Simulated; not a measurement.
In plane-wave PAW PBE, Nb in the bcc (W type) structure (Im-3m) relaxes to a = 3.309 Å.

Electronic character: metallic (no gap).

Measured, for comparison: a (Å) 3.294 [static lattice; 0 K; as given in Daniel Mejia-Rodriguez, S. B. Trickey, Physical review. B. (2018), arXiv:1807.09216] against 3.309. The calculation is for a static lattice.

The PBE relaxation kept the symmetry of its start. No spin polarisation was allowed. Scalar-relativistic: spin–orbit coupling is off unless named, which matters more the heavier the elements.

Potentials: the earlier of the program's two PAW sets.
